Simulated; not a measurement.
Rutile MnF2 was calculated with rVV10 (plane waves, PAW).

Run with plane-wave cutoff 520 eV, 8×8×10 k mesh (along the axes of the cell as run), Fermi–Dirac smearing 0.01 eV, spin-polarised with opposed moments, scalar-relativistic PAW data made under PBE.

Response to compression and expansion:

Shape and atoms are relaxed at each volume.

| V (Å³/atom) | P (GPa) | direct gap at Γ (eV) | smallest gap on the k mesh (eV) | c (Å) |
|---|---|---|---|---|
| 12.762 | 4.08 | 1.917 | 1.746 | 3.303 |
| 13.027 | 1.92 | 1.928 | 1.787 | 3.315 |
| 13.293 | -0.01 | 1.928 | 1.828 | 3.329 |
| 13.559 | -1.74 | 1.930 | 1.867 | 3.340 |
| 13.825 | -3.27 | 1.927 | 1.873 | 3.352 |

The fundamental gap (1.83 eV at the equilibrium volume, with added k points) lies elsewhere than Γ–Γ.

Measured, for comparison: band gap 9.9 eV (temperature not stated, not corrected to a static lattice, the source doubts the polymorph; as tabulated in Das and Bazhirov (2019), arXiv:1808.05325).

Note: without U or exact exchange, gaps and moments of open d shells tend to come out too small; the bulk modulus comes from volumes at which shape and atoms were relaxed.
